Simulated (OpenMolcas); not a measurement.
# CH (SMILES [CH]) at 6 levels

Wanted: a comparison of 6 runs (UB3LYP/6-31G*, UPBE/6-31G*, UPBE0/6-31G*, USVWN5/6-31G*, ROMP2/6-31G*, ROCCSD(T)/6-31G*) of CH. 

The calculation is run with OpenMolcas 26.06.

4 further runs of the same task are left out: 4 set aside as unsound or not needed.

**What is known from experiment.**

**Q: What was measured, and how?**

A: Both sources treat gas-phase CH. One fits rovibronic lines from laboratory and stellar spectra together [1]. The other records the C²Σ⁺–X²Π bands by pulsed cavity ring-down spectroscopy in a supersonic acetylene/argon slit-jet plasma, and fits them jointly with earlier lines [2]. Uncertainties on the fitted constants are one standard deviation. Values are for ¹²CH unless ¹³CH is named.

**Q: How long is the bond?**

A: In the X²Π ground state the equilibrium length is 1.1198 Å [1]. It is 1.1037 Å in A²Δ and 1.1637 Å in B²Σ⁻ [1]; the last appears to rest on two fitted levels, v = 0 and 1.

For C²Σ⁺ the sources disagree: 1.12777 Å [1] against 1.115798 ± 0.000017 Å [2]. The second is consistent with the equilibrium rotational constant of 14.5634 ± 0.0004 cm⁻¹ [2]. The first is the length that follows from the v = 0 constant, so it appears to be an r₀ value listed as r_e, and the shorter length is the one to compare with a computed minimum.

**Q: What are the rotational constants of the individual levels?**

A: For v = 0 they are 14.19225 ± 0.00006 cm⁻¹ in X²Π, 14.57906 ± 0.00006 cm⁻¹ in A²Δ and 12.6403 ± 0.0002 cm⁻¹ in B²Σ⁻ [1]. Ground-state ¹³CH has 14.1084 ± 0.0001 cm⁻¹ [1].

For C²Σ⁺, v = 0, the two fits give 14.25572 ± 0.00009 cm⁻¹ [1] and 14.25556 ± 0.00004 cm⁻¹ [2], the latter from a larger set of lines. The constant falls to 13.5144 ± 0.0003 cm⁻¹ in v = 1 and 12.6058 ± 0.0004 cm⁻¹ in v = 2 [2].

**Q: What are the vibrational frequencies?**

A: The ground-state fundamental lies at 2732.979 ± 0.001 cm⁻¹, and at 2725.167 ± 0.002 cm⁻¹ in ¹³CH [1]. The harmonic frequency of the ground state is 2860.92 cm⁻¹ [1]. Anharmonicity thus lowers the fundamental by 128 cm⁻¹, and a harmonic calculation is to be set against the higher figure.

The harmonic frequency is 2923.38 cm⁻¹ in A²Δ [1]. In C²Σ⁺ it is 2853.17 cm⁻¹ [1] or 2853.42 ± 0.03 cm⁻¹ [2].

**Q: What are the electronic and dissociation energies?**

A: Measured between potential minima, A²Δ lies 23148.74 cm⁻¹ above the ground state [1]. C²Σ⁺ lies 31809.64 cm⁻¹ [1] or 31809.54 ± 0.01 cm⁻¹ [2] above it. The C–X origin between the v = 0 levels is at 31791.6484 ± 0.0006 cm⁻¹ [2].

The spin-orbit constant for v = 0 is 28.143 ± 0.008 cm⁻¹ in ground-state ¹³CH and −1.102 ± 0.001 cm⁻¹ in A²Δ of ¹²CH [1].

The ground-state well depth D_e is 29374 ± 10 cm⁻¹, quoted from earlier work [1]. The dissociation energy from the lowest level, D₀, is given as 27960 ± 10 cm⁻¹ [1]. The two differ by the zero-point energy and do not appear to be independent determinations.

Sources

[1] "CH in stellar atmospheres: an extensive linelist" (2014, arXiv:1410.4005)
[2] "Cavity Ring-down UV spectroscopy of the C$^2\Sigma^+$-X$^2\Pi$ electronic transition of CH" (2019, arXiv:1905.00251)

The runs below aren't set against these values.

## (1) The system as given

CH: 2 atoms, total charge 0, spin state doublet. As SMILES, `[CH]`. The C1–H2 distance was set to 1.393 Å, away from the relaxed value.

Bond lengths: C1–H2 1.393 Å.

## (2) A single-point energy at UB3LYP/6-31G(d) (spherical functions) (run 1)

input.xyz reads:

```xyz
2

C      0.000000     0.000000    -0.278560
H      0.000000     0.000000     1.114340
```

run.input reads:

```
>>> EXPORT MOLCAS_PRINT=2

&gateway
  baslib=$CurrDir
  coord=input.xyz
  basis=6-31Gs
  group=NoSym

&seward
  gridinput
  Grid=UltraFine
  End of Grid

&scf
  uhf
  spin=2
  ksdft=B3LYP
  thresholds=1e-10 1e-07 1e-07 1e-05
  prorbitals=1 1
```

The basis set 6-31G* is read from a file made from the Basis Set Exchange's data (not shown).

The run is started by

```
$ export MOLCAS_MEM=1860
$ pymolcas run.input > run.log
```

Log:

```text
--- Start Module: gateway ---
[...]
--- Stop Module: gateway /rc=_RC_ALL_IS_WELL_ ---
--- Start Module: seward ---
[...]
      Basis functions           16
--- Stop Module: seward /rc=_RC_ALL_IS_WELL_ ---
--- Start Module: scf ---
[...]
       Convergence after  11 Iterations
[...]
::    Total KS-DFT energy                             -38.4568590195
[...]
      Total spin, S                                     0.5015095611
[...]
      Total electronic charge=    7.000000
      Total            charge=   -0.000000
[...]
      Dipole Moment (debye):
      Origin of the operator (angstrom)=    0.0000    0.0000   -0.1706
                   X=  8.0265E-16               Y=  5.3970E-17               Z=  8.1199E-01           Total=  8.1199E-01
      Quadrupole Moment (debye*angstrom):
[...]
--- Stop Module: scf /rc=_RC_ALL_IS_WELL_ ---
[...]
```

It took 3.9 s on 1 thread of Arm Neoverse V1, shared host; peak memory 0.37 GiB.

## (3) The energy at UPBE/6-31G(d) (spherical functions) (run 2)

input.xyz is that of step 2.

run.input reads:

```
&GATEWAY
  BasLib = $CurrDir
  Coord = input.xyz
  Basis = 6-31Gs
  Group = NoSym

&SEWARD
  GridInput
  Grid=UltraFine
  End of Grid

&SCF
  UHF
  Spin = 2
  KSDFT = PBE
  Thresholds = 1e-10 1e-07 1e-07 1e-05
  PrOrbitals = 1 1
```

The basis set 6-31G* is read from a file made from the Basis Set Exchange's data (not shown).

The run is started by

```
$ export MOLCAS_MEM=1860
$ pymolcas run.input > run.log
```

Log:

```text
--- Start Module: gateway ---
[...]
--- Stop Module: gateway /rc=_RC_ALL_IS_WELL_ ---
--- Start Module: seward ---
[...]
      Basis functions           16
--- Stop Module: seward /rc=_RC_ALL_IS_WELL_ ---
--- Start Module: scf ---
[...]
       Convergence after  11 Iterations
[...]
::    Total KS-DFT energy                             -38.3932998971
[...]
      Total spin, S                                     0.5012740872
[...]
      Total electronic charge=    7.000000
      Total            charge=   -0.000000
[...]
      Dipole Moment (debye):
      Origin of the operator (angstrom)=    0.0000    0.0000   -0.1706
                   X=  3.6512E-16               Y=  3.4322E-16               Z=  7.9395E-01           Total=  7.9395E-01
      Quadrupole Moment (debye*angstrom):
[...]
--- Stop Module: scf /rc=_RC_ALL_IS_WELL_ ---
[...]
```

It took 3.6 s on 1 thread of Arm Neoverse V1, shared host; peak memory 0.37 GiB.

Runs 3 to 5 aren't shown in full; the table further down has their settings and results.

## (4) A single-point energy at ROCCSD(T)/6-31G(d) (spherical functions) (run 6)

input.xyz is that of step 3.

run.input reads:

```
&GATEWAY
 BasLib
 $CurrDir
 Coord
 input.xyz
 Basis
 6-31Gs
 Group
 NoSym

&SEWARD

&SCF
 UHF
 Spin
 2
 Thresholds
 1e-10 1e-07 1e-07 1e-05
 PrOrbitals
 1 1

&RASSCF
 FileOrb
 $Project.UnaOrb
 Spin
 2
 Nactel
 1 0 0
 Inactive
 3
 Ras2
 1
 OutOrbitals
 Canonical
 OrbListing
 Nothing

&MOTRA
 JobIph
 Frozen
 1

&CCSDT
 CCT
 Triples
 3
 Iterations
 80
 Accuracy
 1e-08
 Extrapolation
 5 4
```

The basis set 6-31G* is read from a file made from the Basis Set Exchange's data (not shown).

The run is started by

```
$ export MOLCAS_MEM=1860
$ pymolcas run.input > run.log
```

Log:

```text
--- Start Module: gateway ---
[...]
--- Stop Module: gateway /rc=_RC_ALL_IS_WELL_ ---
[...]
      Basis functions           16
[...]
       Convergence after  13 Iterations
[...]
::    Total SCF energy                                -38.2361087083
[...]
      Total spin, S                                     0.5075065860
[...]
      Number of active orbitals                  1
[...]
      Spin quantum number                      0.5
[...]
      Active orbitals                            1
[...]
      Number of CSFs                             1
[...]
      Number of root(s) required                 1
[...]
      Convergence after  7 iterations
[...]
      printout of CI-coefficients larger than  0.05 for root  1
      energy=     -38.232090
      conf/sym  1     Coeff  Weight
             1  u   1.00000 1.00000
      Natural orbitals and occupation numbers for root  1
      sym 1:   1.000000
      ************************************************************************************************************************
      *                                                    Final results                                                     *
[...]
::    RASSCF root number  1 Total energy:    -38.23208966
[...]
      Total electronic charge=    7.000000
      Total            charge=   -0.000000
[...]
      Dipole Moment (debye):
      Origin of the operator (angstrom)=    0.0000    0.0000   -0.1706
                   X= -9.7575E-14               Y=  2.1972E-14               Z=  9.1886E-01           Total=  9.1886E-01
      Quadrupole Moment (debye*angstrom):
[...]
--- Start Module: motra ---
[...]
      *** WARNING: Default frozen orbitals is overwritten by user input.
      *** Default values:   1
[...]
--- Stop Module: motra /rc=_RC_ALL_IS_WELL_ ---
--- Start Module: ccsdt ---
[...]
      Convergence after                    16  Iterations
      Total energy (diff) :     -38.33999265      -0.00000000
[...]
 METHOD                       : CCSD+T(CCSD)+<T3(1)WT1>+<T3(1)UT2> = CCSD(T)
[...]
       CCSD     =       -38.3399926533193
[...]
--- Stop Module: ccsdt /rc=_RC_ALL_IS_WELL_ ---
[...]
```

It took 2.4 s on 1 thread of Arm Neoverse V1, shared host; peak memory 0.37 GiB.

## (5) The series

| run | level | integration grid | frozen core orbitals | energy (Eh) | dipole moment (D) | HOMO energy (eV) | LUMO energy (eV) | wall time |
| --- | --- | --- | --- | --- | --- | --- | --- | --- |
| 1 | UB3LYP/6-31G* (spherical functions) | UltraFine | – | -38.456859 | 0.81 | -6.91 | -3.78 | 3.9 s |
| 2 | UPBE/6-31G* (spherical functions) | UltraFine | – | -38.393300 | 0.79 | -5.57 | -5.03 | 3.6 s |
| 3 | UPBE0/6-31G* (spherical functions) | UltraFine | – | -38.398772 | 0.86 | -7.27 | -3.57 | 3.6 s |
| 4 | USVWN5/6-31G* (spherical functions) | UltraFine | – | -38.053578 | 0.87 | -5.46 | -5.37 | 3 s |
| 5 | ROMP2/6-31G* (spherical functions) | – | 1 | -38.315144 | – | – | – | 2.4 s |
| 6 | ROCCSD(T)/6-31G* (spherical functions) | – | 1 | -38.342163 | – | – | – | 2.4 s |

## (6) What came out

| quantity | value |
| --- | --- |
| run 6: total energy | -38.34216 Eh |
| run 6: (T) correction | -2.17 mEh |

Over runs 1, 2, 3, 4 the dipole moment (its size) runs from 0.79 D (UPBE/6-31G*) to 0.87 D (USVWN5/6-31G*). Totals of different functionals can't be ranked against each other. All runs together took 19 s, the longest 3.9 s.
